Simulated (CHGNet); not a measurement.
fcc Pd

All values below come from the machine-learned potential CHGNet-r²SCAN (trained on r²SCAN data).

Cell: relaxed at this level.

```
Quantity                         Result
------------------------  -------------
lattice constant a              3.916 Å
volume per atom           15.01 Å³/atom
vacancy formation energy        0.32 eV
```

Measured, for comparison: lattice constant a 3.876 Å, equilibrium volume per atom 14.56 Å³/atom (static lattice: zero-point anharmonic expansion removed; as tabulated in Mejia-Rodriguez and Trickey (2018), arXiv:1807.09216); vacancy formation energy 1.85 ± 0.2 eV (not corrected to a static lattice, monovacancy; as tabulated in Mehl and Papaconstantopoulos (1996), arXiv:mtrl-th/9602003). Computed (rounded) less measured: lattice constant a +1.0 %, equilibrium volume per atom +3.1 %, vacancy formation energy -1.53 eV.

A machine-learned potential is trained on density-functional data: it inherits that level's misses and adds fitting errors of its own.

Note: the model gives imaginary modes for this phase (in the spectrum interpolated from a supercell); the model's elastic tensor is not positive definite here. The fcc lattice is thus unstable in this model, and the vacancy formation energy may include energy gained by distorting the host lattice, so it is not a clean defect energy.
